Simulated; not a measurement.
Bi₂Se₃ in space group R-3m (No. 166; Bi on 6c, Se on 3a, Se on 6c) is relaxed with plane-wave PAW PBE+D3(BJ). What lattice parameters of the conventional cell result?

a = 4.145 Å, c = 28.433 Å.

Give the free coordinates with the occupied sites.

In one choice of origin and axes:

| atom | site | symmetry | x | y | z |
|---|---|---|---|---|---|
| Bi | 6c | 3m | 0.0000 | 0.0000 | 0.4009 |
| Se | 3a | -3m | 0.0000 | 0.0000 | 0.0000 |
| Se | 6c | 3m | 0.0000 | 0.0000 | 0.2105 |

Is it a metal or does it have a gap at this level?

A gap of 0.16 eV, direct.

Measured, for comparison: gap (eV) 0.30 [temperature not stated; as given in Sudong Park, Byungki Ryu, Journal of the Korean Physical Society (2016), arXiv:1610.06451] against 0.16 (no spin–orbit coupling); a (Å) 4.143 [temperature not stated; as given in Xin Luo, Michael B. Sullivan, Su Ying Quek, Physical Review B (2012), arXiv:1308.1523] against 4.145; c (Å) 28.636 [temperature not stated; as given in Xin Luo, Michael B. Sullivan, Su Ying Quek, Physical Review B (2012), arXiv:1308.1523] against 28.433. The calculation is for a static lattice.

The PBE+D3(BJ) relaxation kept the symmetry of its start. Scalar-relativistic: spin–orbit coupling is off unless named, which matters more the heavier the elements.

Potentials: the earlier of the program's two PAW sets.
